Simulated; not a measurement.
### Question
Ir (fcc (Cu type), space group No. 225) is relaxed with the unnamed program at the LDA level (PAW). What lattice parameters of the conventional cell result?

### Answer
a = 3.811 Å.

Measured, for comparison: a (Å) 3.831 [static lattice; 0 K; as given in Daniel Mejia-Rodriguez, S. B. Trickey, Physical review. B. (2018), arXiv:1807.09216] against 3.811. The calculation is for a static lattice.

Space group Fm-3m (fcc (Cu type)). Symmetry was held in the LDA relaxation. The run is not spin-polarised. Spin–orbit coupling is left out wherever it is not named.

Potentials: the later of the program's two PAW sets.
